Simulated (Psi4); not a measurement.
# MP2/cc-pVTZ (density fitting, density fitting for correlation, sweep point 2) run of H2CO (formaldehyde)

What is the vertical electron affinity of H2CO (formaldehyde) at MP2/cc-pVTZ (density fitting, density fitting for correlation, sweep point 2)? Input form: a Python script.

The calculation is run with Psi4 1.11.

**What is known from experiment.**

Formaldehyde is a planar molecule in its electronic ground state, X̃ ¹A₁. The ground-state rotational constants from earlier work, based on microwave frequencies and combination differences, are A″ = 281970.572 ± 0.024 MHz, B″ = 38836.0455 ± 0.0013 MHz and C″ = 34002.2034 ± 0.0012 MHz, as quoted in [1]. A fit to the Doppler-limited ultraviolet 2₀¹4₀³ band of the vapour at 293 K and 50 Pa gives 281970.85 ± 0.27, 38836.53 ± 0.27 and 34002.67 ± 0.16 MHz [1]. The two sets differ by less than 0.5 MHz, though for C″ this is about three times the fit uncertainty; the earlier set is the more precise. All these constants include zero-point motion. Those of the equilibrium structure are higher, by roughly 1 % for A and less for B and C.

The near-ultraviolet absorption leads to the Ã ¹A₂ state, which is pyramidal at equilibrium. Laser absorption at 293 K places the origin of the 2₀¹4₀³ band at 30340.08 cm⁻¹ and that of the 2₀²4₀¹ band at 919120592 ± 48 MHz, where the uncertainty is that of the fit only and the absolute accuracy is about 600 MHz [1]. Both upper levels carry quanta of C=O stretching and out-of-plane bending, so neither origin is a vertical or a 0–0 excitation energy. The upper-state constants A′, B′ and C′ are 246402.8 ± 4.0, 33158.0 ± 1.9 and 30268.8 ± 2.3 MHz for the level 2¹4³, and 259111.6 ± 4.3, 32952.3 ± 3.3 and 29764.4 ± 3.9 MHz for 2²4¹ [1]. Data at the high-wavenumber end were excluded from the 2₀¹4₀³ fit because line positions there were strongly perturbed [1].

Dual-comb spectroscopy of the vapour, at a resolution of 50 GHz, identified individual rovibronic transitions at 873.8, 874.6 and 875.4 THz (each ± 0.1 THz) in the 4₀³ band, and at 884.5 ± 0.2, 885.3 ± 0.2 and 886.2 ± 0.1 THz in the 2₀¹4₀¹ band [2]. These are not band maxima.

Photoionization of the gas, made by pyrolysis of paraformaldehyde, gives an appearance energy of 10.88 ± 0.04 eV for H₂CO⁺, from a linear extrapolation at threshold [3]. The source finds it in excellent agreement with the literature ionization energy [3].

The vibrational frequencies come from molecules in cold solids. In an argon matrix at 11 K, formaldehyde from irradiated methanol ice has its C=O stretch at 1742.1 cm⁻¹ and its CH₂ scissoring mode at 1499.1 cm⁻¹ [5]. Formaldehyde ice at 15 K absorbs near 1727 cm⁻¹ and at 1499 and 1253 cm⁻¹ [4]; the last band is probably the CH₂ rock. Formaldehyde formed from OCS and hydrogen atoms on amorphous water ice at 10 K has bands at 1720 and 1500 cm⁻¹ [6]. The C=O stretch is thus 15 to 22 cm⁻¹ lower in the ices than in argon, presumably through stronger intermolecular interactions, while the scissoring mode hardly moves. For the C=O stretch, the argon value is the closest of these to the free molecule. Harmonic frequencies for both modes lie higher than the observed fundamentals, by roughly 30 cm⁻¹, because of anharmonicity.

Sources

[1] "Spectroscopy of formaldehyde in the 30140-30790cm^-1 range" (2008, arXiv:0804.0207)
[2] "Broadband near-ultraviolet dual comb spectroscopy" (2023, arXiv:2312.07038)
[3] "Experimental Characterization of the Isomer-Selective Generation of the Astrochemically Relevant Hydroxymethylene Radical Cation (HCOH•+/DCOH•+)" (2024, doi:10.1021/acs.jpclett.4c02374)
[4] "H-atom addition and abstraction reactions in mixed CO, H2CO and CH3OH ices: an extended view on complex organic molecule formation" (2016, arXiv:1606.01049)
[5] "VIZSLA -- Versatile Ice Zigzag Sublimation Setup for Laboratory Astrochemistry" (2021, arXiv:2107.00445)
[6] "Successive H-atom addition to solid OCS on compact amorphous solid water" (2021, arXiv:2109.02296)

The runs below aren't set against these values.

### Step 1. The structure to begin with

H2CO: 4 atoms, total charge 0, spin state singlet. As SMILES, `C=O`. The shape is that of a PBE0-D4/def2-TZVP optimisation.

Bond lengths: C1–O2 1.195 Å, C1–H3 1.109 Å, C1–H4 1.109 Å. Angles: O2–C1–H3 122.0°, O2–C1–H4 122.0°, H3–C1–H4 116.0°.

### Step 2. A single-point energy at MP2/cc-pVTZ (density fitting, density fitting for correlation, sweep point 2)

The input, run.py:

```python
import psi4

psi4.set_memory(1600000000)
psi4.set_num_threads(1)
psi4.set_output_file('ch2o.out', False)

geom = psi4.geometry("""
0 1
C     -0.002800    -0.002200    -0.003300
O      0.692000     0.544400     0.801300
H     -0.544800     0.559700    -0.790500
H     -0.144300    -1.101900    -0.007500
symmetry c1
""")

options = {'reference': 'rhf', 'puream': True, 'scf_type': 'df', 'num_frozen_docc': 2}
psi4.set_options(options)

e = psi4.energy('mp2/cc-pVTZ')
print('E =', round(e, 9))
for k, v in sorted(psi4.core.scalar_variables().items()):
    print(f'{k:45s} {v:18.10f}')
```

Command:

```
$ python run.py
```

ch2o.out:

```text
[...]
  Running in c1 symmetry.
[...]
  Nuclear repulsion =   31.458073186441517
[...]
  Multiplicity = 1
[...]
  Nalpha       = 8
  Nbeta        = 8
[...]
    Number of basis functions: 88
[...]
   @DF-RHF iter   1:  -113.85188265372688   -6.87725e-01   4.31762e-03 ADIIS/DIIS
[...]
   @DF-RHF iter  11:  -113.91222179747287   -1.23634e-12   1.34305e-09 DIIS
[...]
    Orbital Energies [Eh]
    ---------------------
    Doubly Occupied:
       1A    -20.574443     2A    -11.339067     3A     -1.411209
       4A     -0.865493     5A     -0.693170     6A     -0.653238
       7A     -0.539640     8A     -0.439470
[...]
  @DF-RHF Final Energy:  -113.91222179747287
   => Energetics <=
    Nuclear Repulsion Energy =             31.4580731864415171
    One-Electron Energy =                -217.7091300535925029
    Two-Electron Energy =                  72.3388350696781259
    Total Energy =                       -113.9122217974728670
[...]
 Multipole Moments:
 ------------------------------------------------------------------------------------
     Multipole            Electronic (a.u.)      Nuclear  (a.u.)        Total (a.u.)
 ------------------------------------------------------------------------------------
 L = 1.  Multiply by 2.5417464519 to convert [e a0] to [Debye]
 Dipole X            :          0.6662293           -1.2903665           -0.6241372
 Dipole Y            :          0.5242487           -1.0152113           -0.4909627
 Dipole Z            :          0.7714227           -1.4941846           -0.7227619
 Magnitude           :                                                    1.0737674
[...]
```

Standard output:

```text
E = -114.306659364
CURRENT CORRELATION ENERGY                         -0.3944375668
CURRENT ENERGY                                   -114.3066593642
CURRENT REFERENCE ENERGY                         -113.9122217975
CUSTOM SCS-MP2 CORRELATION ENERGY                  -0.3913976617
CUSTOM SCS-MP2 TOTAL ENERGY                      -114.3036194592
DD SOLVATION ENERGY                                 0.0000000000
HF KINETIC ENERGY                                 113.7535230336
HF POTENTIAL ENERGY                              -227.6657448311
HF TOTAL ENERGY                                  -113.9122217975
HF VIRIAL RATIO                                     2.0013951108
MP2 CORRELATION ENERGY                             -0.3944375668
MP2 DOUBLES ENERGY                                 -0.3944375668
MP2 OPPOSITE-SPIN CORRELATION ENERGY               -0.2999059302
MP2 SAME-SPIN CORRELATION ENERGY                   -0.0945316366
MP2 SINGLES ENERGY                                 -0.0000000000
MP2 TOTAL ENERGY                                 -114.3066593642
NUCLEAR REPULSION ENERGY                           31.4580731864
ONE-ELECTRON ENERGY                              -217.7091300536
PCM POLARIZATION ENERGY                             0.0000000000
PE ENERGY                                           0.0000000000
SCF ITERATION ENERGY                             -113.9122217975
SCF ITERATIONS                                     11.0000000000
SCF TOTAL ENERGY                                 -113.9122217975
SCS-MP2 CORRELATION ENERGY                         -0.3913976617
SCS-MP2 TOTAL ENERGY                             -114.3036194592
TWO-ELECTRON ENERGY                                72.3388350697
```

It took 1.9 s on 1 thread of Intel Xeon Platinum 8375C at 2.90GHz (Ice Lake), shared host; peak memory 0.22 GiB.

### Step 3. The doublet anion at the same level

The input, calc.py:

```python
import psi4

psi4.set_memory(1600000000)
psi4.set_num_threads(1)
psi4.core.set_output_file('ch2o.out', False)

geom = psi4.geometry("""
-1 2
C     -0.002800    -0.002200    -0.003300
O      0.692000     0.544400     0.801300
H     -0.544800     0.559700    -0.790500
H     -0.144300    -1.101900    -0.007500
units angstrom
symmetry c1
""")

psi4.set_options({
    'basis': 'cc-pVTZ',
    'reference': 'uhf',
    'puream': True,
    'scf_type': 'df',
    'num_frozen_docc': 2,
    'maxiter': 150,
})

e_tot = psi4.energy("mp2")
print(f'mp2 energy: {e_tot:.10f} Eh')
```

Command:

```
$ python calc.py
```

ch2o.out:

```text
[...]
  Running in c1 symmetry.
[...]
  Nuclear repulsion =   31.458073186441517
[...]
  Multiplicity = 2
[...]
  Nalpha       = 9
  Nbeta        = 8
[...]
    Number of basis functions: 88
[...]
   @DF-UHF iter   1:  -113.69986808537026   -5.35711e-01   6.06466e-03 DIIS/ADIIS
[...]
   @DF-UHF iter  14:  -113.83099305375582   -8.88178e-12   7.21344e-09 DIIS
[...]
   @S^2 Observed:                7.650808407E-01
[...]
    Orbital Energies [Eh]
    ---------------------
    Alpha Occupied:
       1A    -20.216516     2A    -10.973712     3A     -1.091519
       4A     -0.570058     5A     -0.366268     6A     -0.331111
       7A     -0.316583     8A     -0.118457     9A      0.033091
    Alpha Virtual:
      10A      0.362653    11A      0.424217    12A      0.513737
      13A      0.685209    14A      0.695613    15A      0.706912
      16A      0.852422    17A      0.910962    18A      0.951795
      19A      0.982577    20A      1.038943    21A      1.107102
      22A      1.162215    23A      1.224410    24A      1.310841
      25A      1.341629    26A      1.471730    27A      1.489302
[...]
  @DF-UHF Final Energy:  -113.83099305375582
   => Energetics <=
    Nuclear Repulsion Energy =             31.4580731864415171
    One-Electron Energy =                -222.9848517565141606
    Two-Electron Energy =                  77.6957855163168318
    Total Energy =                       -113.8309930537558188
  UHF NO Occupations:
  HONO-2 :    7  A 1.9976937
  HONO-1 :    8  A 1.9960196
[...]
 Multipole Moments:
 ------------------------------------------------------------------------------------
     Multipole            Electronic (a.u.)      Nuclear  (a.u.)        Total (a.u.)
 ------------------------------------------------------------------------------------
 L = 1.  Multiply by 2.5417464519 to convert [e a0] to [Debye]
 Dipole X            :          1.2153562           -1.2903665           -0.0750104
 Dipole Y            :          0.9563247           -1.0152113           -0.0588866
 Dipole Z            :          1.4073238           -1.4941846           -0.0868608
 Magnitude           :                                                    0.1289922
[...]
```

On the terminal:

```text
mp2 energy: -114.2350448858 Eh
```

It took 2 s on 1 thread of Intel Xeon Platinum 8375C at 2.90GHz (Ice Lake), shared host; peak memory 0.22 GiB.

### Step 4. Summary of results

At MP2/cc-pVTZ (density fitting, density fitting for correlation, sweep point 2), 2 core orbitals frozen:

| quantity | value |
| --- | --- |
| singlet H2CO: total energy | -114.30666 Eh |
| singlet H2CO: HOMO energy (Hartree–Fock orbitals) | -11.96 eV |
| singlet H2CO: LUMO energy (Hartree–Fock orbitals) | 3.32 eV |
| singlet H2CO: HOMO–LUMO gap (Hartree–Fock orbitals) | 15.28 eV |
| singlet H2CO: correlation energy (2 core orbitals frozen) | -394.4 mEh |
| doublet anion: total energy | -114.23504 Eh |
| doublet anion: HOMO energy (Hartree–Fock orbitals) (highest over α and β) | 0.90 eV |
| doublet anion: LUMO energy (Hartree–Fock orbitals) (lowest over α and β) | 9.87 eV |
| doublet anion: correlation energy (2 core orbitals frozen) | -404.1 mEh |
| doublet anion: ⟨S²⟩ of the reference determinant | 0.765 |
| vertical electron affinity (to the doublet anion) | -1.949 eV |

The anion lies 1.95 eV (188 kJ/mol) above the neutral: the electron isn't bound at this level, and such a value depends on the basis. Without diffuse functions anions come out too high. The HOMO (doublet anion) lies at positive energy, 0.90 eV: the electron is unbound at this level or held by a compact basis; values depend on the basis.
